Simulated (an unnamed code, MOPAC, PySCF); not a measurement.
Spectroscopic constants of Na₂, closed-shell singlet (the spin of the measured ground state).

The constants come from a fifth-degree fit in 1/R (seven points, main isotopes). Runs in def2 and cc sets follow the lowest solution found near the PBE0 minimum. The singlet is held restricted. HF and MP2 rows in def2 and cc sets belong to the determinant that coupled cluster picked by its CCSD energy.

The values were computed with the unnamed code with Gaussian orbitals; MOPAC for AM1, PM6 (differences of heats of formation); PySCF for 3-21G rows, 6-31G* rows.

| level | r_e (Å) | ω_e (cm⁻¹) | α_e (cm⁻¹) | ω_e x_e (cm⁻¹) | D_e (eV) |
|---|---|---|---|---|---|
| AM1 | 3.009 | 215 | 0.00078 | 0.66 | - |
| PM6 | 3.052 | 42 | -0.016 | 8.7 | - |
| HF/3-21G | 3.229 | 155 | 0.00037 | 0.47 | - |
| HF/6-31G* | 3.189 | 157 | 0.00063 | 0.48 | - |
| HF/def2-TZVPP | 3.203 | 155 | 0.00057 | 0.45 | - |
| HF/def2-QZVPP | 3.197 | 156 | 0.00059 | 0.46 | - |
| SVWN5/def2-TZVPP | 3.010 | 164 | 0.00085 | 0.68 | 0.88 |
| PBE/def2-TZVPP | 3.094 | 157 | 0.00083 | 0.63 | 0.77 |
| BP86/6-31G* | 3.082 | 154 | 0.00081 | 0.73 | - |
| r2SCAN/def2-TZVPP | 3.142 | 157 | 0.00075 | 0.61 | 0.60 |
| B97M-V/def2-TZVPP | 3.067 | 169 | 0.00063 | 0.74 | 0.77 |
| B3LYP/6-31G* | 3.038 | 160 | 0.00078 | 0.72 | - |
| B3LYP/def2-TZVPP | 3.054 | 161 | 0.00082 | 0.62 | 0.74 |
| PBE0/def2-TZVPP | 3.101 | 160 | 0.00072 | 0.56 | 0.69 |
| BHLYP/def2-TZVPP | 3.054 | 165 | 0.00072 | 0.55 | 0.69 |
| CAM-B3LYP/def2-TZVPP | 3.012 | 170 | 0.00070 | 0.56 | 0.71 |
| wB97X-V/def2-TZVPP | 3.074 | 170 | 0.00055 | 0.46 | 0.69 |
| wB97M-V/def2-TZVPP | 2.970 | 183 | 0.00073 | 0.58 | 0.80 |
| B2PLYP/def2-TZVPP | 3.064 | 163 | 0.00079 | 0.62 | 0.71 |
| MP2/6-31G* | 3.153 | 164 | 0.00069 | 0.84 | - |
| MP2/def2-TZVPP | 3.090 | 166 | 0.00072 | 0.57 | - |
| MP2/def2-QZVPP | 3.044 | 170 | 0.00062 | 0.53 | - |
| SCS-MP2/def2-TZVPP | 3.105 | 164 | 0.00072 | 0.57 | - |
| SCS-MP2/def2-QZVPP | 3.061 | 168 | 0.00063 | 0.54 | - |
| CCSD/def2-TZVPP | 3.105 | 162 | 0.00083 | 0.68 | 0.70 |
| CCSD/def2-QZVPP | 3.060 | 166 | 0.00072 | 0.76 | 0.77 |
| CCSD(T)/def2-TZVPP | 3.105 | 161 | 0.00089 | 0.74 | 0.73 |
| CCSD(T)/def2-QZVPP | 3.056 | 165 | 0.00076 | 0.81 | 0.80 |

D_e counts from each atom's lowest state at the same level, without counterpoise or zero-point energy.

Correlated levels freeze the inner cores; with def2 sets outer-core shells near the valence are correlated too. Rows in 3-21G, 6-31G* carry no dispersion term and start afresh at each structure (6-31G* with six Cartesian d functions). MP2/6-31G* freezes PySCF's default core, which is smaller on s-block atoms. The state that AM1, PM6 reach isn't checked.

Doubts at one or more of the structures used: a restricted determinant that unrestricted orbitals would lower (HF/def2-TZVPP, HF/def2-QZVPP, MP2/def2-TZVPP, MP2/def2-QZVPP, SCS-MP2/def2-TZVPP, SCS-MP2/def2-QZVPP, CCSD/def2-TZVPP, CCSD/def2-QZVPP, CCSD(T)/def2-TZVPP, CCSD(T)/def2-QZVPP).

Measured for the ground state: r_e 3.0789 Å [Huber and Herzberg (1979), NIST Chemistry WebBook]. ω_e 159.09 cm-1, ω_e x_e 0.70866 cm-1, B_e 0.15474 cm-1, α_e 0.00086375 cm-1 [Irikura, J. Phys. Chem. Ref. Data 36, 389 (2007)].
